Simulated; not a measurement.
We consider zinc-blende MgTe (metastable phase), described by r²SCAN+rVV10 (PAW).

Run with plane-wave cutoff 560 eV, 10×10×10 k mesh, Fermi–Dirac smearing 0.01 eV, scalar-relativistic PAW data made under PBE.

Computed points:

```csv
V (Å³/atom),E − E_lowest (meV/atom),P (GPa)
31.374,16.12,2.716
32.042,6.92,1.717
32.709,1.68,0.816
33.377,0.00,0.002
34.044,1.55,-0.733
34.712,6.01,-1.397
35.380,13.10,-1.997
```

**Question.** Estimate the bulk modulus from the pressures at 32.709 and 34.044 Å³/atom, and compare it with a fit to all energies.

**Answer.** B = −V dP/dV. Between V = 32.709 and 34.044 Å³/atom, dP/dV = (-0.733 − (0.816))/(34.044 − 32.709) = -1.16 GPa per Å³/atom; at the midpoint 33.377 Å³/atom this gives B ≈ 38.7 GPa. The third-order Birch–Murnaghan fit gives V0 = 33.379 Å³/atom, B0 = 38.6 GPa, B′ = 4.1, which lies within 1 % of that estimate.

Measured, for comparison: equilibrium volume per atom 33.08 Å³/atom (room temperature, not corrected to a static lattice, from epitaxial CdTe/MgTe superlattices; as tabulated in Lucero et al. (2012), arXiv:1111.4515). Computed (rounded) less measured: equilibrium volume per atom +0.9 %.

Spin–orbit coupling is not included.
